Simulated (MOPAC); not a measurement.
A run for MOPAC: PM3 on PH3 (SMILES P).

```
PM3 1SCF PRECISE CHARGE=0 THREADS=1
H3P

P     -0.32522285 1    -0.08998074 1     4.27360715 1
H      0.84742164 1     0.27935837 1     3.56648297 1
H     -0.56262562 1    -1.22365779 1     3.45491181 1
H     -1.16045018 1     0.75117490 1     3.49496925 1
```

It printed:

```
*******************************************************************************
 **                                                                           **
 **                              MOPAC v23.2.5                                **
 **                                                                           **
 *******************************************************************************
 ** MOPAC's Digital Object Identifier: https://doi.org/10.5281/zenodo.6511958 **
 **                                                                           **
 ** Please cite the open-source release paper for use of this MOPAC version:  **
 ** J. E. Moussa and J. J. P. Stewart (2026)                                  **
 ** MOPAC: An open-source semiempirical molecular orbital program             **
 ** J. Open Source Softw., 11(119), 8025, https://doi.org/10.21105/joss.08025 **
 *******************************************************************************

                              PM3 CALCULATION RESULTS

 *******************************************************************************
 *  PM3        - The PM3 Hamiltonian to be used
 *
 *
 *
 *                 CHARGE ON SYSTEM = 0
 *
 *
 *
 *  PRECISE    - TIGHTER CRITERIA TO BE USED
 *  1SCF       - DO 1 SCF AND THEN STOP
 *  THREADS=1  - MULTI-THREADING NOT USED
 *  T=         - A TIME OF 172800.0 SECONDS REQUESTED
 *  DUMP=N     - RESTART FILE WRITTEN EVERY 7200.0 SECONDS REQUESTED
 *******************************************************************************
PM3 1SCF PRECISE CHARGE=0 THREADS=1
 H3P

   ATOM   CHEMICAL          X               Y               Z
  NUMBER   SYMBOL      (ANGSTROMS)     (ANGSTROMS)     (ANGSTROMS)

     1       P         -0.32522285  *  -0.08998074  *   4.27360715  *
     2       H          0.84742164  *   0.27935837  *   3.56648297  *
     3       H         -0.56262562  *  -1.22365779  *   3.45491181  *
     4       H         -1.16045018  *   0.75117490  *   3.49496925  *



          CARTESIAN COORDINATES

    NO.       ATOM           X           Y           Z

     1         P         -0.3252     -0.0900      4.2736
     2         H          0.8474      0.2794      3.5665
     3         H         -0.5626     -1.2237      3.4549
     4         H         -1.1605      0.7512      3.4950

  H: (PM3): J. J. P. STEWART, J. COMP. CHEM. 10, 209 (1989).
  P: (PM3): J. J. P. STEWART, J. COMP. CHEM. 10, 209 (1989).

           Empirical Formula: H3 P  =     4 atoms



      MOLECULAR POINT GROUP   :   C3v


      RHF CALCULATION, NO. OF DOUBLY OCCUPIED LEVELS = 4


 -------------------------------------------------------------------------------
 PM3 1SCF PRECISE CHARGE=0 THREADS=1
 H3P



     1SCF WAS SPECIFIED, SO BFGS WAS NOT USED
     SCF FIELD WAS ACHIEVED


                              PM3 CALCULATION
                                                       MOPAC v23.2.5 Linux




          FINAL HEAT OF FORMATION =          3.13559 KCAL/MOL =      13.11930 KJ/MOL


          COSMO AREA              =         62.18 SQUARE ANGSTROMS
          COSMO VOLUME            =         45.80 CUBIC ANGSTROMS

          IONIZATION POTENTIAL    =          9.165475 EV
          HOMO LUMO ENERGIES (EV) =         -9.165  1.386
          NO. OF FILLED LEVELS    =          4
          MOLECULAR WEIGHT        =         33.9975         POINT GROUP:  C3v

          MOLECULAR DIMENSIONS (Angstroms)

            Atom       Atom       Distance
            H     3    H     2     2.06391
            H     4    H     3     1.78723
            P     1    H     3     0.76930


          SCF CALCULATIONS        =          1





   ATOM   CHEMICAL          X               Y               Z
  NUMBER   SYMBOL      (ANGSTROMS)     (ANGSTROMS)     (ANGSTROMS)

     1       P         -0.32522285  *  -0.08998074  *   4.27360715  *
     2       H          0.84742164  *   0.27935837  *   3.56648297  *
     3       H         -0.56262562  *  -1.22365779  *   3.45491181  *
     4       H         -1.16045018  *   0.75117490  *   3.49496925  *

                             CARTESIAN COORDINATES

   1    P       -0.325222850    -0.089980740     4.273607150
   2    H        0.847421640     0.279358370     3.566482970
   3    H       -0.562625620    -1.223657790     3.454911810
   4    H       -1.160450180     0.751174900     3.494969250


           Empirical Formula: H3 P  =     4 atoms



      MOLECULAR POINT GROUP   :   C3v


                  EIGENVALUES
 -25.66318 -12.31158 -12.31090  -9.16548   1.38632   1.38663   1.48868


              NET ATOMIC CHARGES AND DIPOLE CONTRIBUTIONS

  ATOM NO.   TYPE          CHARGE      No. of ELECS.   s-Pop       p-Pop
    1          P           0.441778        4.5582     1.70853     2.84969
    2          H          -0.147257        1.1473     1.14726
    3          H          -0.147254        1.1473     1.14725
    4          H          -0.147267        1.1473     1.14727
 DIPOLE           X         Y         Z       TOTAL
 POINT-CHG.    -0.071    -0.054     1.630     1.632
 HYBRID         0.113     0.087    -2.612     2.616
 SUM            0.043     0.033    -0.982     0.983


          ATOMIC ORBITAL ELECTRON POPULATIONS

     Atom    s        px        py        pz
    1  P   1.70853   0.82636   0.82610   1.19724
    2  H   1.14726
    3  H   1.14725
    4  H   1.14727

 **********************
 *                    *
 * JOB ENDED NORMALLY *
 *                    *
 **********************




 == MOPAC DONE ==
```

The run finished.

Cost: very roughly 0.020 core-seconds.
